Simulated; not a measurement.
Q: BaF₂ (fluorite, Fm-3m) is relaxed with PBE (plane waves, PAW). What lattice parameters of the conventional cell result?

A: a = 6.246 Å.

Q: Is it a metal or does it have a gap at this level?

A: A gap of 6.73 eV, indirect.

Measured, for comparison: gap (eV) 10.50 [temperature not stated; as given in Andrés Aguado, Andrés Ayuela, José M. López et al., Journal of the Physical Society of Japan (1999), arXiv:cond-mat/9901145] against 6.73. The calculation is for a static lattice.

The PBE relaxation kept the symmetry of its start. Spin–orbit coupling is left out wherever it is not named.

Potentials: the earlier of the program's two PAW sets.
